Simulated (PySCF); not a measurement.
# Solver options tried on PN⁺

Do solver options change the result for PN⁺, or only the number of cycles?

Computed with PySCF 2.14.0. Level: method and basis as typed in the scripts.

6 further runs of the same task are left out: 6 that didn't finish.

**1. Starting geometry**

PN⁺: 2 atoms, charge 1, spin multiplicity 2.

Bond lengths: P1–N2 1.638 Å.

**2. Base script**

The input, input.py:

```python
from pyscf import gto, dft

mol = gto.M(
    atom='P 0 0 0; N 0 0 1.638',
    basis='minao',
    charge=1,
    spin=1,
    symmetry=True,
    verbose=4,
)
mf = dft.UKS(mol, xc='revpbe')
mf.kernel()
mf.dip_moment()
print('orbital energies (hartree):', [e[max(0, n-3):n+3].round(4) for e, n in zip(mf.mo_energy, mol.nelec)])
```

The run is started by

```
$ OMP_NUM_THREADS=1 python input.py
```

The log of this run is left out.

Base result: E(SCF) = -395.446645 Eh, ⟨S²⟩ = 0.809.

The bond length is a typed value, not an optimised one. The dipole of an ion depends on the origin.

**3. Smearing width 0.2 hartree**

Edit 1 changes smearing width: none → 0.2 hartree.

Edit input.py of step 2 so:

```diff
@@ -1,2 +1,2 @@
-from pyscf import gto, dft
+from pyscf import gto, dft, scf
 
@@ -11,2 +11,3 @@
 mf = dft.UKS(mol, xc='revpbe')
+mf = scf.addons.smearing_(mf, sigma=0.2, method='fermi')
 mf.kernel()
```

The run is started by

```
$ OMP_NUM_THREADS=1 python input.py
```

What it wrote:

```text
PySCF version 2.14.0

[INPUT] verbose = 4
[INPUT] num. atoms = 2
[INPUT] num. electrons = 21
[INPUT] charge = 1
[INPUT] spin (= nelec alpha-beta = 2S) = 1
[INPUT] symmetry True subgroup None
[INPUT] Mole.unit = angstrom
[INPUT] Symbol           X                Y                Z      unit          X                Y                Z       unit  Magmom
[INPUT]  1 P      0.000000000000   0.000000000000   0.000000000000 AA    0.000000000000   0.000000000000   0.000000000000 Bohr   0.0
[INPUT]  2 N      0.000000000000   0.000000000000   1.638000000000 AA    0.000000000000   0.000000000000   3.095371392038 Bohr   0.0

nuclear repulsion = 33.9216160846154
point group symmetry = Coov
symmetry origin: [0.        0.        0.9848909]
symmetry axis x: [1. 0. 0.]
symmetry axis y: [0. 1. 0.]
symmetry axis z: [0. 0. 1.]
num. orbitals of irrep A1 = 8
num. orbitals of irrep E1x = 3
num. orbitals of irrep E1y = 3
number of shells = 4
number of NR pGTOs = 67
number of NR cGTOs = 14
basis = minao
ecp = {}

******** <class 'pyscf.scf.smearing.SmearingSymAdaptedUKS'> ********
method = SmearingSymAdaptedUKS
initial guess = minao
damping factor = 0
level_shift factor = 0
DIIS = <class 'pyscf.scf.diis.CDIIS'>
diis_start_cycle = 1
diis_space = 8
diis_damp = 0
SCF conv_tol = 1e-09
SCF conv_tol_grad = None
SCF max_cycles = 50
direct_scf = True
direct_scf_tol = 1e-13
number electrons alpha = 11  beta = 10
XC library pyscf.dft.libxc version 7.0.0
    S. Lehtola, C. Steigemann, M. J.T. Oliveira, and M. A.L. Marques.,  SoftwareX 7, 1–5 (2018)
XC functionals = revpbe
    Y. Zhang and W. Yang.,  Phys. Rev. Lett. 80, 890 (1998)
    J. P. Perdew, K. Burke, and M. Ernzerhof.,  Phys. Rev. Lett. 77, 3865 (1996)
    J. P. Perdew, K. Burke, and M. Ernzerhof.,  Phys. Rev. Lett. 78, 1396 (1997)
radial grids:
    Treutler-Ahlrichs [JCP 102, 346 (1995); DOI:10.1063/1.469408] (M4) radial grids

becke partition: Becke, JCP 88, 2547 (1988); DOI:10.1063/1.454033
pruning grids: <function nwchem_prune>
grids dens level: 3
symmetrized grids: True
atomic radii adjust function: <function treutler_atomic_radii_adjust>
small_rho_cutoff = 0
Freeze 0 electrons in irreps []
    21 free electrons in irreps A1 E1x E1y
Set gradient conv threshold to 3.16228e-05
tot grids = 33088
init E= -395.953836981961
    sigma = 0.2  Optimized mu = -0.22936604777  entropy = 9.07893732632
    Total E(T) = -394.899766305859  Free energy = -396.715553771122  E0 = -395.807660038491
cycle= 1 E= -394.899766305859  delta_E= 1.05  |g|= 0.133  |ddm|= 0.596
    sigma = 0.2  Optimized mu = -0.591271190612  entropy = 9.10461682749
    Total E(T) = -394.895393592334  Free energy = -396.716316957831  E0 = -395.805855275083
cycle= 2 E= -394.895393592334  delta_E= 0.00437  |g|= 0.15  |ddm|= 0.28
    sigma = 0.2  Optimized mu = -0.600707787825  entropy = 9.05976513166
    Total E(T) = -394.908196335062  Free energy = -396.720149361394  E0 = -395.814172848228
cycle= 3 E= -394.908196335062  delta_E= -0.0128  |g|= 0.108  |ddm|= 0.142
    sigma = 0.2  Optimized mu = -0.592007058662  entropy = 9.08339139049
    Total E(T) = -394.907962845048  Free energy = -396.724641123146  E0 = -395.816301984097
cycle= 4 E= -394.907962845048  delta_E= 0.000233  |g|= 0.00369  |ddm|= 0.0627
    sigma = 0.2  Optimized mu = -0.591773539898  entropy = 9.0843559276
    Total E(T) = -394.907775266153  Free energy = -396.724646451673  E0 = -395.816210858913
cycle= 5 E= -394.907775266153  delta_E= 0.000188  |g|= 0.000261  |ddm|= 0.00258
    sigma = 0.2  Optimized mu = -0.591779375427  entropy = 9.08430046058
    Total E(T) = -394.907786384288  Free energy = -396.724646476405  E0 = -395.816216430346
cycle= 6 E= -394.907786384288  delta_E= -1.11e-05  |g|= 2.09e-05  |ddm|= 0.000156
    sigma = 0.2  Optimized mu = -0.591778421055  entropy = 9.08430500881
    Total E(T) = -394.907785474802  Free energy = -396.724646476564  E0 = -395.816215975683
cycle= 7 E= -394.907785474802  delta_E= 9.09e-07  |g|= 2.1e-07  |ddm|= 1.2e-05
    sigma = 0.2  Optimized mu = -0.591778435725  entropy = 9.08430498698
    Total E(T) = -394.907785479168  Free energy = -396.724646476564  E0 = -395.816215977866
cycle= 8 E= -394.907785479168  delta_E= -4.37e-09  |g|= 9.33e-09  |ddm|= 1.82e-07
    sigma = 0.2  Optimized mu = -0.591778435434  entropy = 9.08430498811
    Total E(T) = -394.907785478943  Free energy = -396.724646476564  E0 = -395.816215977753
cycle= 9 E= -394.907785478943  delta_E= 2.25e-10  |g|= 2.08e-09  |ddm|= 4.74e-09
    sigma = 0.2  Optimized mu = -0.591778435288  entropy = 9.08430498944
    Total E(T) = -394.907785478675  Free energy = -396.724646476564  E0 = -395.81621597762
Extra cycle  E= -394.907785478675  delta_E= 2.68e-10  |g|= 4.24e-09  |ddm|= 3.49e-09
converged SCF energy = -394.907785478675  <S^2> = -1.7763568e-15  2S+1 = 1

WARN: System has nonzero charge 1; the dipole moment is origin-dependent.
Location of origin: [0. 0. 0.]

Dipole moment(X, Y, Z, Debye):  0.00000,  0.00000,  1.87018
orbital energies (hartree): [array([-0.6734, -0.6734, -0.6704, -0.505 , -0.505 , -0.287 ]), array([-0.8491, -0.6734, -0.6734, -0.6704, -0.505 , -0.505 ])]
```

Run time: 1.3 s. Hardware: 1 thread of Arm Neoverse V1, shared host.

The smearing width (0.2 hartree) was meant as a poor choice, so the numbers below may not describe PN⁺ as the base run means it. Result: E(SCF) = -394.907785 Eh, 9 cycles, ⟨S²⟩ = 0.000.

Smearing with one chemical potential does not keep the typed spin. The energy is that at the smeared occupations, without the entropy term. Smearing with one chemical potential need not keep the typed spin, and ⟨S²⟩ has no meaning at fractional occupations. Both spins end with the same levels: the smearing has lost the typed open shell.

**4. Initial guess atom**

Edit 2 changes initial guess: minao → atom.

Edit input.py of step 2 so:

```diff
@@ -11,2 +11,3 @@
 mf = dft.UKS(mol, xc='revpbe')
+mf.init_guess = 'atom'
 mf.kernel()
```

The run is started by

```
$ OMP_NUM_THREADS=1 python input.py
```

What it wrote:

```text
[lines on the frontier levels of each cycle are left out]
PySCF version 2.14.0

[INPUT] verbose = 4
[INPUT] num. atoms = 2
[INPUT] num. electrons = 21
[INPUT] charge = 1
[INPUT] spin (= nelec alpha-beta = 2S) = 1
[INPUT] symmetry True subgroup None
[INPUT] Mole.unit = angstrom
[INPUT] Symbol           X                Y                Z      unit          X                Y                Z       unit  Magmom
[INPUT]  1 P      0.000000000000   0.000000000000   0.000000000000 AA    0.000000000000   0.000000000000   0.000000000000 Bohr   0.0
[INPUT]  2 N      0.000000000000   0.000000000000   1.638000000000 AA    0.000000000000   0.000000000000   3.095371392038 Bohr   0.0

nuclear repulsion = 33.9216160846154
point group symmetry = Coov
symmetry origin: [0.        0.        0.9848909]
symmetry axis x: [1. 0. 0.]
symmetry axis y: [0. 1. 0.]
symmetry axis z: [0. 0. 1.]
num. orbitals of irrep A1 = 8
num. orbitals of irrep E1x = 3
num. orbitals of irrep E1y = 3
number of shells = 4
number of NR pGTOs = 67
number of NR cGTOs = 14
basis = minao
ecp = {}

******** <class 'pyscf.dft.uks_symm.SymAdaptedUKS'> ********
method = SymAdaptedUKS
initial guess = atom
damping factor = 0
level_shift factor = 0
DIIS = <class 'pyscf.scf.diis.CDIIS'>
diis_start_cycle = 1
diis_space = 8
diis_damp = 0
SCF conv_tol = 1e-09
SCF conv_tol_grad = None
SCF max_cycles = 50
direct_scf = True
direct_scf_tol = 1e-13
number electrons alpha = 11  beta = 10
XC library pyscf.dft.libxc version 7.0.0
    S. Lehtola, C. Steigemann, M. J.T. Oliveira, and M. A.L. Marques.,  SoftwareX 7, 1–5 (2018)
XC functionals = revpbe
    Y. Zhang and W. Yang.,  Phys. Rev. Lett. 80, 890 (1998)
    J. P. Perdew, K. Burke, and M. Ernzerhof.,  Phys. Rev. Lett. 77, 3865 (1996)
    J. P. Perdew, K. Burke, and M. Ernzerhof.,  Phys. Rev. Lett. 78, 1396 (1997)
radial grids:
    Treutler-Ahlrichs [JCP 102, 346 (1995); DOI:10.1063/1.469408] (M4) radial grids

becke partition: Becke, JCP 88, 2547 (1988); DOI:10.1063/1.454033
pruning grids: <function nwchem_prune>
grids dens level: 3
symmetrized grids: True
atomic radii adjust function: <function treutler_atomic_radii_adjust>
small_rho_cutoff = 0
Freeze 0 electrons in irreps []
    21 free electrons in irreps A1 E1x E1y
Set gradient conv threshold to 3.16228e-05
Spherically averaged atomic HF for {'P', 'N'}

******** <class 'pyscf.scf.atom_hf.AtomSphAverageRHF'> ********
method = AtomSphAverageRHF
initial guess = minao
damping factor = 0
level_shift factor = 0
DIIS = <class 'pyscf.scf.diis.CDIIS'>
diis_start_cycle = 1
diis_space = 8
diis_damp = 0
SCF conv_tol = 1e-09
SCF conv_tol_grad = None
SCF max_cycles = 50
direct_scf = True
direct_scf_tol = 1e-13
atom = P
Set gradient conv threshold to 3.16228e-05
Initial guess from minao.
init E= -340.354968944703
cycle= 1 E= -340.363658929641  delta_E= -0.00869  |g|=    0  |ddm|= 0.0142
cycle= 2 E= -340.363659396254  delta_E= -4.67e-07  |g|=    0  |ddm|= 0.000416
cycle= 3 E= -340.363659396575  delta_E= -3.21e-10  |g|=    0  |ddm|= 1.12e-05
Extra cycle  E= -340.363659396575  delta_E= -5.68e-14  |g|=    0  |ddm|= 1.5e-10
Atomic HF for atom  P  converged. SCF energy = -340.363659396575

******** <class 'pyscf.scf.atom_hf.AtomSphAverageRHF'> ********
method = AtomSphAverageRHF
initial guess = minao
damping factor = 0
level_shift factor = 0
DIIS = <class 'pyscf.scf.diis.CDIIS'>
diis_start_cycle = 1
diis_space = 8
diis_damp = 0
SCF conv_tol = 1e-09
SCF conv_tol_grad = None
SCF max_cycles = 50
direct_scf = True
direct_scf_tol = 1e-13
atom = N
Set gradient conv threshold to 3.16228e-05
Initial guess from minao.
init E= -53.8148429613398
cycle= 1 E= -53.8158949704193  delta_E= -0.00105  |g|=    0  |ddm|= 0.00206
cycle= 2 E= -53.8158949704193  delta_E= 7.11e-15  |g|=    0  |ddm|= 4.44e-16
Extra cycle  E= -53.8158949704193  delta_E=    0  |g|=    0  |ddm|=    0
Atomic HF for atom  N  converged. SCF energy = -53.8158949704193

tot grids = 33088
init E= -395.98697629586

cycle= 1 E= -395.325258539975  delta_E= 0.662  |g|= 0.398  |ddm|= 1.69
cycle= 2 E= -393.464491606968  delta_E= 1.86  |g|= 1.24  |ddm|=  2.3
cycle= 3 E= -395.307533274851  delta_E= -1.84  |g|= 0.434  |ddm|= 2.36
cycle= 4 E= -395.282802827623  delta_E= 0.0247  |g|= 0.466  |ddm|= 0.0987
cycle= 5 E= -395.325042716202  delta_E= -0.0422  |g|= 0.402  |ddm|= 0.287
cycle= 6 E= -395.342457254468  delta_E= -0.0174  |g|= 0.363  |ddm|= 0.204
cycle= 7 E= -395.393168318806  delta_E= -0.0507  |g|= 0.222  |ddm|= 0.313
cycle= 8 E= -395.425101407095  delta_E= -0.0319  |g|= 0.0787  |ddm|= 0.179
cycle= 9 E= -395.436147218069  delta_E= -0.011  |g|= 0.0456  |ddm|= 0.252
cycle= 10 E= -395.44460647924  delta_E= -0.00846  |g|= 0.0208  |ddm|= 0.391
cycle= 11 E= -395.446169668362  delta_E= -0.00156  |g|= 0.00618  |ddm|= 0.149
cycle= 12 E= -395.446557747701  delta_E= -0.000388  |g|= 0.0108  |ddm|= 0.167
cycle= 13 E= -395.446642014333  delta_E= -8.43e-05  |g|= 0.000605  |ddm|= 0.0324
cycle= 14 E= -395.446644508152  delta_E= -2.49e-06  |g|= 0.000783  |ddm|= 0.0102
cycle= 15 E= -395.446644926379  delta_E= -4.18e-07  |g|= 0.000161  |ddm|= 0.00195
cycle= 16 E= -395.446644953935  delta_E= -2.76e-08  |g|= 4.28e-07  |ddm|= 0.000714
cycle= 17 E= -395.446644953937  delta_E= -1.88e-12  |g|= 4.69e-07  |ddm|= 6.71e-06
Extra cycle  E= -395.44664495393  delta_E= 6.59e-12  |g|= 3.11e-06  |ddm|= 3.96e-06
converged SCF energy = -395.44664495393  <S^2> = 0.80871716  2S+1 = 2.0578796

WARN: System has nonzero charge 1; the dipole moment is origin-dependent.
Location of origin: [0. 0. 0.]

Dipole moment(X, Y, Z, Debye):  0.00000,  0.00000,  0.55759
orbital energies (hartree): [array([-0.7139, -0.6743, -0.6743, -0.5125, -0.5125, -0.2992]), array([-0.8408, -0.654 , -0.654 , -0.6252, -0.4983, -0.4983])]
```

Run time: 1.7 s. Hardware: 1 thread of Arm Neoverse V1, shared host.

Outcome: E(SCF) = -395.446645 Eh (no change), 17 cycles, ⟨S²⟩ = 0.809.

(Continued in part 2 of 2.)
